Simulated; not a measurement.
**Al₂H (doublet): correlated methods under varied settings at distance Al1–Al2 = 2.462 Å**

What do other methods and options give for Al₂H (doublet) at this geometry, and how long do they take?

Method: the settings change from run to run; program: unnamed code, Gaussian basis.

17 further runs of the same task are left out: 13 that didn't finish, 4 set aside as unsound or not needed.

## 1. What is computed

The geometry derives from a PBE0/def2-TZVP stationary point (not a proven minimum). One bond is set to the value named and the two fragments are kept rigid.

3 atoms, charge 0, spin multiplicity 2.

Atoms are counted from 1 here; the program's logs count them from 0.

Bond lengths: Al1–Al2 2.462 Å, Al1–H3 1.619 Å. Angles: Al2–Al1–H3 180.0°.

## 2. MP2 on UHF/def2-SVP

The input, in.yaml:

```yaml
crystal:
  periodic: [false, false, false]
  atoms:
    - {symbol: Al, position_ang: [0.000000, 0.000000, 0.280923]}
    - {symbol: Al, position_ang: [0.000000, 0.000000, -2.181077]}
    - {symbol: H, position_ang: [0.000000, 0.000000, 1.900153]}
basis:
  gaussian: {orbitals: def2-SVP}
magnetization: {spin_polarized: true, initial_magnetization: 1}
correlation: {method: mp2, electrons: all}
```

Command:

```sh
$ dft run in.yaml --threads 1 --pin off --events-out ev --progress --plain --max-ram 2393MiB
```

What it wrote:

```text
Functional definition: HF
  name "HF"
  cite "Fock, Z. Phys. 61, 126 (1930) doi:10.1007/BF01340294"
  parent pbe
  exchange = exact_x
  correlation = 0
369 factors; integrals over basis functions are off by at most 1.0e-3 eV
mean field evaluation 1: about -13174.4631 eV, gradient 5.6e0 eV
mean field evaluation 2: about -13174.4654 eV, gradient 5.6e0 eV
mean field evaluation 4: about -13175.0479 eV, gradient 6.8e-1 eV
mean field evaluation 8: about -13175.0804 eV, gradient 2.7e-3 eV
mean field evaluation 16: about -13175.1118 eV, gradient 1.0e0 eV
mean field evaluation 32: about -13175.0761 eV, gradient 1.1e-1 eV
mean field evaluation 64: about -13173.5847 eV, gradient 5.9e0 eV
mean field evaluation 96: about -13175.0865 eV, gradient 9.0e-1 eV
mean field evaluation 128: about -13174.4285 eV, gradient 7.5e-5 eV
mean field -13175.19985438 eV, -484.1796641773 hartree, gradient 1.7e-6 eV, S^2 1.306119; 15 other end points of the search recorded, 0 dependent functions left out
reference -13175.19985438 eV, -484.1796641773 hartree; 14, 13 occupied and 27, 28 virtual orbitals, 369 factors
second order -2.66690510 eV of doubles, -0.00000000 eV of singles
Total energy: -13177.86675948 eV, -484.2776711321 hartree
```

It took 1.1 s on 1 thread of Arm Neoverse V2, shared host.

From the report: ⟨S²⟩ of the determinant 1.306 (pure doublet: 0.75). The determinant is far from a pure spin state, so its energy mixes those of several spin states (harmless only where they are near-degenerate, as at dissociation).

## 3. BCCD on UHF/6-31G

Changes to in.yaml since step 2:

```diff
@@ -7,4 +7,6 @@
 basis:
-  gaussian: {orbitals: def2-SVP}
+  gaussian: {orbitals: 6-31G}
 magnetization: {spin_polarized: true, initial_magnetization: 1}
-correlation: {method: mp2, electrons: all}
+correlation: {method: bccd, electrons: outside_noble_gas, diis_vectors: 1}
+scf: {omitted_lower_state_checks: [cluster_reference]}
+output: {forces: true}
```

Launched as before.

What it wrote (excerpt; [...] marks lines left out):

```text
Functional definition: HF
  name "HF"
  cite "Fock, Z. Phys. 61, 126 (1930) doi:10.1007/BF01340294"
  parent pbe
[...]
308 factors; integrals over basis functions are off by at most 1.4e-4 eV
[...]
mean field -13178.19889924 eV, -484.2898770430 hartree, gradient 2.4e-6 eV, S^2 1.206678; 15 other end points of the search recorded, 0 dependent functions left out
10 core orbitals not correlated: weight in the atoms' cores, before any rotation towards them, 1.000 or more for the frozen orbitals, at most 0.000 for the correlated occupied ones
reference -13178.19889924 eV, -484.2898770430 hartree; 4, 3 occupied and 14, 15 virtual orbitals, 308 factors
second order -1.27742458 eV of doubles, -0.00000000 eV of singles
cycle   1  -1.68210097 eV  change   -4.0e-1 eV  update   7.9e-2
[...]
cycle  53  -2.06094834 eV  change    2.5e-7 eV  update   6.6e-7
[...]
Total energy: -13180.25984758 eV, -484.3656154976 hartree
Atom 0 at     0.000000     0.000000     0.280923 Å, force     0.000000    -0.000028     1.619819 eV/Å
Atom 1 at     0.000000     0.000000    -2.181077 Å, force    -0.000000     0.000011    -2.074640 eV/Å
Atom 2 at     0.000000     0.000000     1.900153 Å, force     0.000000     0.000017     0.454821 eV/Å
Dipole moment:    -0.000000    -0.000004     0.033465 e Å
Checks for a lower state left out: cluster_reference
```

It took 1.4 s on 1 thread of Arm Neoverse V2, shared host.

From the report: ⟨S²⟩ of the determinant 1.207 (pure doublet: 0.75); correlation -2.0609 eV; largest double amplitude 0.09.

## 4. CISD/6-31G

The input, in.yaml:

```yaml
crystal:
  periodic: [false, false, false]
  atoms:
    - {symbol: Al, position_ang: [0.000000, 0.000000, 0.280923]}
    - {symbol: Al, position_ang: [0.000000, 0.000000, -2.181077]}
    - {symbol: H, position_ang: [0.000000, 0.000000, 1.900153]}
basis:
  gaussian: {orbitals: 6-31G}
magnetization: {spin_polarized: false, initial_magnetization: 1}
correlation: {active_space: {ras: {orbitals: [3, 1, 14], electrons: 7, max_holes: 2, max_particles: 2}, fixed_orbitals: true}}
accuracy: high
```

The command is unchanged.

What it wrote:

```text
Functional definition: HF
  name "HF"
  cite "Fock, Z. Phys. 61, 126 (1930) doi:10.1007/BF01340294"
  parent pbe
  exchange = exact_x
  correlation = 0
568 factors; integrals over basis functions are off by at most 2.4e-9 eV
mean field evaluation 1: about -13177.6119 eV, gradient 6.6e0 eV
mean field evaluation 2: about -13177.6159 eV, gradient 6.6e0 eV
mean field evaluation 4: about -13178.0633 eV, gradient 8.4e-1 eV
mean field evaluation 8: about -13178.0884 eV, gradient 1.3e-2 eV
mean field evaluation 16: about -13177.9310 eV, gradient 2.7e0 eV
mean field -13178.08844095 eV, -484.2858177756 hartree, gradient 2.7e-8 eV, S^2 0.750000; 2 other end points of the search recorded, 0 dependent functions left out
reference -13178.08844095 eV, -484.2858177756 hartree; 14, 13 occupied and 14, 15 virtual orbitals, 568 factors
state -13180.14341885 eV, -484.3613368208 hartree
Total energy: -13180.14341885 eV, -484.3613368208 hartree
```

Run time: 0.66 s. Hardware: 1 thread of Arm Neoverse V2, shared host.

From the report: 1,630 determinants.

## 5. MRCISD+Q(relaxed)(11,7)/STO-3G

The input, in.yaml:

```yaml
crystal:
  periodic: [false, false, false]
  atoms:
    - {symbol: Al, position_ang: [0.000000, 0.000000, 0.280923]}
    - {symbol: Al, position_ang: [0.000000, 0.000000, -2.181077]}
    - {symbol: H, position_ang: [0.000000, 0.000000, 1.900153]}
basis:
  gaussian: {orbitals: STO-3G}
magnetization: {spin_polarized: false, initial_magnetization: 1}
correlation: {method: fic_mrcisd_q_relaxed, electrons: all, active_space: {window: {electrons: 11, orbitals: 7}}}
accuracy: high
```

The command is unchanged.

What it wrote (excerpt; [...] marks lines left out):

```text
Functional definition: HF
  name "HF"
  cite "Fock, Z. Phys. 61, 126 (1930) doi:10.1007/BF01340294"
  parent pbe
[...]
313 factors; integrals over basis functions are off by at most 7.5e-9 eV
[...]
mean field -13017.45186558 eV, -478.3825325144 hartree, gradient 1.2e-8 eV, S^2 0.750000; 4 other end points of the search recorded, 0 dependent functions left out
reference -13017.45186558 eV, -478.3825325144 hartree; 14, 13 occupied and 5, 6 virtual orbitals, 313 factors
state -13018.00125761 eV, -478.4027222991 hartree
contracted CI cycle   1: correlation 0.00000000 eV, 0.0000000000 hartree, residual 9.85e0 eV
contracted CI cycle   2: correlation -1.65188836 eV, -0.0607057775 hartree, residual 4.10e0 eV
contracted CI cycle   3: correlation -1.88269279 eV, -0.0691876837 hartree, residual 1.21e0 eV
contracted CI cycle   4: correlation -1.90704313 eV, -0.0700825423 hartree, residual 6.33e-1 eV
[...]
contracted CI cycle  11: correlation -1.91857760 eV, -0.0705064262 hartree, residual 3.61e-3 eV
contracted CI cycle  12: correlation -1.91857780 eV, -0.0705064337 hartree, residual 1.51e-3 eV
contracted CI cycle  13: correlation -1.91857784 eV, -0.0705064353 hartree, residual 8.24e-4 eV
contracted CI cycle  14: correlation -1.91857786 eV, -0.0705064357 hartree, residual 3.56e-4 eV
contracted CI cycle  15: correlation -1.91857786 eV, -0.0705064358 hartree, residual 1.62e-4 eV
contracted CI cycle  16: correlation -1.91857786 eV, -0.0705064358 hartree, residual 8.31e-5 eV
contracted CI cycle  17: correlation -1.91857786 eV, -0.0705064358 hartree, residual 4.04e-5 eV
contracted CI cycle  18: correlation -1.91857786 eV, -0.0705064358 hartree, residual 1.91e-5 eV
contracted CI cycle  19: correlation -1.91857786 eV, -0.0705064358 hartree, residual 8.83e-6 eV
state -13018.00125761 eV, -478.4027222991 hartree; corrected -13020.09301482 eV, -478.4795929585 hartree
WARN: 2 active orbitals are nearly empty or full. The corrections depend on them more than the energy does, and are more stable in an active space without them
Total energy: -13020.09301482 eV, -478.4795929585 hartree
```

Run time: 1.9 s. Hardware: 1 thread of Arm Neoverse V2, shared host.

From the report: 72 determinants; active occupations 2.00, 2.00, 2.00, 2.00, 1.97, 1.00, 0.04. The report marks this result as in doubt.

## 6. HF/6-31++G**

The input, in.yaml:

```yaml
crystal:
  periodic: [false, false, false]
  atoms:
    - {symbol: Al, position_ang: [0.000000, 0.000000, 0.280923]}
    - {symbol: Al, position_ang: [0.000000, 0.000000, -2.181077]}
    - {symbol: H, position_ang: [0.000000, 0.000000, 1.900153]}
basis:
  gaussian: {orbitals: "6-31++G**"}
magnetization: {spin_polarized: true, initial_magnetization: 1}
hamiltonian: {xc: hf}
output: {forces: true, orbitals: {seedname: orbitals}}
```

Same command.

What it wrote (excerpt; [...] marks lines left out):

```text
Functional definition: HF
  name "HF"
  cite "Fock, Z. Phys. 61, 126 (1930) doi:10.1007/BF01340294"
  parent pbe
[...]
419 factors; integrals over basis functions are off by at most 1.5e-3 eV
[...]
mean field -13178.81802378 eV, -484.3126294503 hartree, gradient 2.1e-5 eV, S^2 1.291863; 7 other end points of the search recorded, 0 dependent functions left out
[...]
reference -13178.81802378 eV, -484.3126294503 hartree; 14, 13 occupied and 38, 39 virtual orbitals, 419 factors
WARN: the results are in doubt because the forces break the atoms' symmetry
Total energy: -13178.81802378 eV, -484.3126294503 hartree
Atom 0 at     0.000000     0.000000     0.280923 Å, force     0.102076     0.000000     1.288216 eV/Å
Atom 1 at     0.000000     0.000000    -2.181077 Å, force    -0.040499    -0.000000    -0.933305 eV/Å
Atom 2 at     0.000000     0.000000     1.900153 Å, force    -0.061577    -0.000000    -0.354911 eV/Å
Dipole moment:    -0.017249    -0.000000     0.093416 e Å
In doubt: the forces break the atoms' symmetry
```

Run time: 1.6 s. Hardware: 1 thread of Arm Neoverse V2, shared host.

From the report: ⟨S²⟩ of the determinant 1.292 (pure doublet: 0.75). The determinant is far from a pure spin state, so its energy mixes those of several spin states (harmless only where they are near-degenerate, as at dissociation). The program marks this result as in doubt; its last lines say why.

## 7. NEVPT2(3,9)/6-31G

The input, in.yaml:

```yaml
crystal:
  periodic: [false, false, false]
  atoms:
    - {symbol: Al, position_ang: [0.000000, 0.000000, 0.280923]}
    - {symbol: Al, position_ang: [0.000000, 0.000000, -2.181077]}
    - {symbol: H, position_ang: [0.000000, 0.000000, 1.900153]}
basis:
  gaussian: {orbitals: 6-31G}
magnetization: {spin_polarized: false, initial_magnetization: 1}
correlation: {method: sc_nevpt2, electrons: valence, active_space: {window: {electrons: 3, orbitals: 9}}}
```

Launched as before.

What it wrote:

```text
Functional definition: HF
  name "HF"
  cite "Fock, Z. Phys. 61, 126 (1930) doi:10.1007/BF01340294"
  parent pbe
  exchange = exact_x
  correlation = 0
308 factors; integrals over basis functions are off by at most 1.4e-4 eV
mean field evaluation 1: about -13177.6127 eV, gradient 6.6e0 eV
mean field evaluation 2: about -13177.6161 eV, gradient 6.6e0 eV
mean field evaluation 4: about -13178.0632 eV, gradient 8.4e-1 eV
mean field evaluation 8: about -13178.0884 eV, gradient 3.9e-3 eV
mean field evaluation 16: about -13178.0879 eV, gradient 1.1e-1 eV
mean field -13178.08839144 eV, -484.2858159562 hartree, gradient 3.0e-6 eV, S^2 0.750000; 2 other end points of the search recorded, 0 dependent functions left out
reference -13178.08839144 eV, -484.2858159562 hartree; 14, 13 occupied and 14, 15 virtual orbitals, 308 factors
state -13178.90611012 eV, -484.3158665636 hartree
state -13178.90611012 eV, -484.3158665636 hartree; corrected -13179.84228495 eV, -484.3502703539 hartree
Total energy: -13179.84228495 eV, -484.3502703539 hartree
```

Run time: 1.7 s. Hardware: 1 thread of Arm Neoverse V2, shared host.

From the report: 164 determinants; active occupations 1.89, 1.00, 0.06, 0.03, 0.02, 0.00, 0.00, 0.00, 0.00.

## 8. CCSD on ROHF/6-31G

Changes to in.yaml since step 7:

```diff
@@ -9,2 +9,3 @@
 magnetization: {spin_polarized: false, initial_magnetization: 1}
-correlation: {method: sc_nevpt2, electrons: valence, active_space: {window: {electrons: 3, orbitals: 9}}}
+correlation: {method: ccsd, electrons: all}
+output: {forces: true}
```

Launched as before.

What it wrote (excerpt; [...] marks lines left out):

```text
Functional definition: HF
  name "HF"
  cite "Fock, Z. Phys. 61, 126 (1930) doi:10.1007/BF01340294"
  parent pbe
[...]
308 factors; integrals over basis functions are off by at most 1.4e-4 eV
[...]
mean field -13178.08839144 eV, -484.2858159562 hartree, gradient 3.0e-6 eV, S^2 0.750000; 5 other end points of the search recorded, 0 dependent functions left out
[...]
determinant -13178.08839144 eV, -484.2858159562 hartree, with singles and doubles -13180.43340361 eV, -484.3719935642 hartree
determinant -13176.65343680 eV, -484.2330823458 hartree, with singles and doubles -13179.21981110 eV, -484.3273948620 hartree
determinant -13175.28329197 eV, -484.1827304522 hartree, with singles and doubles -13177.88043988 eV, -484.2781738775 hartree
determinant -13174.72755306 eV, -484.1623074239 hartree, with singles and doubles -13177.30500348 eV, -484.2570269799 hartree
reference -13178.08839144 eV, -484.2858159562 hartree; 14, 13 occupied and 14, 15 virtual orbitals, 308 factors
second order -1.62945166 eV of doubles, -0.01135954 eV of singles
cycle   1  -2.34458911 eV  change    4.2e-4 eV  update   9.6e-4
[...]
cycle   9  -2.34445966 eV  change    1.1e-6 eV  update   6.4e-7
[...]
Total energy: -13180.43285109 eV, -484.3719732595 hartree
Atom 0 at     0.000000     0.000000     0.280923 Å, force    -0.000000    -0.000000     1.608559 eV/Å
Atom 1 at     0.000000     0.000000    -2.181077 Å, force    -0.000000     0.000000    -2.062669 eV/Å
Atom 2 at     0.000000     0.000000     1.900153 Å, force     0.000000    -0.000000     0.454110 eV/Å
Dipole moment:     0.000000     0.000000     0.034874 e Å
```

It took 2.8 s on 1 thread of Arm Neoverse V2, shared host.

From the report: correlation -2.3445 eV; T1 0.011; largest double amplitude 0.09.

## 9. BCCD(T)/cc-pVDZ

Changes to in.yaml since step 8:

```diff
@@ -7,5 +7,5 @@
 basis:
-  gaussian: {orbitals: 6-31G}
+  gaussian: {orbitals: cc-pVDZ}
 magnetization: {spin_polarized: false, initial_magnetization: 1}
-correlation: {method: ccsd, electrons: all}
-output: {forces: true}
+hamiltonian: {xc: {name: B3LYP}}
+correlation: {method: bccd_t, electrons: outside_noble_gas}
```

Launched as before.

What it wrote (excerpt; [...] marks lines left out):

```text
Functional definition: B3LYP
  name "B3LYP"
  cite "Stephens, Devlin, Chabalowski & Frisch, J. Phys. Chem. 98, 11623 (1994) doi:10.1021/j100096a001"
  cite "Becke, Phys. Rev. A 38, 3098 (1988) doi:10.1103/PhysRevA.38.3098"
  cite "Lee, Yang & Parr, Phys. Rev. B 37, 785 (1988) doi:10.1103/PhysRevB.37.785"
  cite "Vosko, Wilk & Nusair, Can. J. Phys. 58, 1200 (1980) doi:10.1139/p80-159"
[...]
406 factors; integrals over basis functions are off by at most 9.8e-4 eV
[...]
mean field -13208.62410115 eV, -485.4079825901 hartree, gradient 5.7e-6 eV, S^2 0.750000; 4 other end points of the search recorded, 0 dependent functions left out
unrestricted determinant -13179.68053779 eV, -484.3443262555 hartree, S^2 1.3269
10 core orbitals not correlated: weight in the atoms' cores, before any rotation towards them, 1.000 or more for the frozen orbitals, at most 0.000 for the correlated occupied ones
reference -13179.22060490 eV, -484.3274240334 hartree; 4, 3 occupied and 27, 28 virtual orbitals, 406 factors
second order -2.74787838 eV of doubles, -0.15111279 eV of singles
cycle   1  -3.44956946 eV  change   -5.5e-1 eV  update   7.7e-2
[...]
cycle  12  -3.70756617 eV  change   -9.1e-7 eV  update   6.7e-6
perturbative correction -0.12181800 eV, -0.0044767291 hartree
Total energy: -13183.04998907 eV, -484.4681513062 hartree
```

Wall time 2.7 s (1 thread of Arm Neoverse V2, shared host).

From the report: correlation -3.8294 eV; largest double amplitude 0.08.

## 10. MRCISD+Q(1,9)/6-31G

The input, in.yaml:

```yaml
crystal:
  periodic: [false, false, false]
  atoms:
    - {symbol: Al, position_ang: [0.000000, 0.000000, 0.280923]}
    - {symbol: Al, position_ang: [0.000000, 0.000000, -2.181077]}
    - {symbol: H, position_ang: [0.000000, 0.000000, 1.900153]}
basis:
  gaussian: {orbitals: 6-31G}
magnetization: {spin_polarized: false, initial_magnetization: 1}
correlation: {method: fic_mrcisd_q, electrons: valence, active_space: {window: {electrons: 1, orbitals: 9}, states: [{multiplicity: 2, weights: [0.5, 1, 1, 1]}]}}
```

Same command.

What it wrote (excerpt; [...] marks lines left out):

```text
Functional definition: HF
  name "HF"
  cite "Fock, Z. Phys. 61, 126 (1930) doi:10.1007/BF01340294"
  parent pbe
[...]
539 factors; integrals over basis functions are off by at most 6.1e-8 eV
[...]
mean field -13178.08844093 eV, -484.2858177749 hartree, gradient 1.6e-6 eV, S^2 0.750000; 2 other end points of the search recorded, 0 dependent functions left out
reference -13178.08844093 eV, -484.2858177749 hartree; 14, 13 occupied and 14, 15 virtual orbitals, 539 factors
state -13178.04835040 eV, -484.2843444754 hartree
state -13178.04835040 eV, -484.2843444754 hartree
state -13175.26810271 eV, -484.1821722571 hartree
state -13175.26810271 eV, -484.1821722571 hartree
contracted CI cycle   1: correlation 0.00000000 eV, 0.0000000000 hartree, residual 7.39e0 eV
contracted CI cycle   2: correlation -1.92765745 eV, -0.0708401047 hartree, residual 1.62e0 eV
contracted CI cycle   3: correlation -2.06845267 eV, -0.0760142337 hartree, residual 5.99e-1 eV
[...]
contracted CI cycle   7: correlation -2.28224245 eV, -0.0838708633 hartree, residual 3.80e-2 eV
contracted CI cycle   8: correlation -2.28229463 eV, -0.0838727806 hartree, residual 1.53e-2 eV
contracted CI cycle   9: correlation -2.28230226 eV, -0.0838730612 hartree, residual 5.25e-3 eV
contracted CI cycle  10: correlation -2.28230328 eV, -0.0838730985 hartree, residual 1.86e-3 eV
contracted CI cycle  11: correlation -2.28230343 eV, -0.0838731041 hartree, residual 7.99e-4 eV
contracted CI cycle  12: correlation -2.28230346 eV, -0.0838731053 hartree, residual 4.14e-4 eV
state -13175.26810271 eV, -484.1821722571 hartree; corrected -13177.90961163 eV, -484.2792459196 hartree
state -13175.26810271 eV, -484.1821722571 hartree; corrected -13177.90961163 eV, -484.2792459196 hartree
an earlier search ended where averaged states of different weights were degenerate, so these states were given the mean of their weights and the orbitals were optimised with it
WARN: 5 active orbitals are nearly empty or full. The corrections depend on them more than the energy does, and are more stable in an active space without them
Total energy: -13178.96043136 eV, -484.3178628322 hartree
```

Run time: 5.5 s. Hardware: 1 thread of Arm Neoverse V2, shared host; peak memory 0.3 GiB.

From the report: 2 determinants; active occupations (of the averaged states) 0.29, 0.29, 0.21, 0.21, 0.00, 0.00, 0.00, 0.00, 0.00. The report marks this result as in doubt.

## 11. All runs side by side

Where basis and cores are those of an earlier FCI/6-31G run (-13180.3401 eV), and the state is the same kind, the miss against it is given. † marks a result that the program doubts.

```tsv
level	correlated	functions	energy (eV)	from FCI (meV)	time
MP2 on UHF/def2-SVP	all	41	-13177.8668		1.1 s
BCCD on UHF/6-31G	outside noble gas	28	-13180.2598	80.2	1.4 s
CISD/6-31G	outside noble gas	28	-13180.1434	196.6	0.66 s
MRCISD+Q(relaxed)(11,7)/STO-3G †	all	19	-13020.0930		1.9 s
HF/6-31++G** †		52	-13178.8180		1.6 s
NEVPT2(3,9)/6-31G	valence	28	-13179.8423		1.7 s
CCSD on ROHF/6-31G	all	28	-13180.4329		2.8 s
BCCD(T)/cc-pVDZ (on B3LYP orbitals)	outside noble gas	41	-13183.0500		2.7 s
MRCISD+Q(1,9)/6-31G (mean of several states) †	valence	28	-13178.9604		5.5 s
```

## 12. Summary of results

| quantity | value |
| --- | --- |
| runs | 9 |
| quickest | CISD/6-31G, 0.66 s |
| slowest | MRCISD+Q(1,9)/6-31G (mean of several states) †, 5.5 s |

**Reading.** Total energies in different bases, with other cores or another treatment of relativity can't be set against each other. MRCISD+Q(1,9)/6-31G (mean of several states) † took 8 times as long as CISD/6-31G; the jobs differ in more than the method. Among the correlated runs with a miss given, it spans +80 to +197 meV.
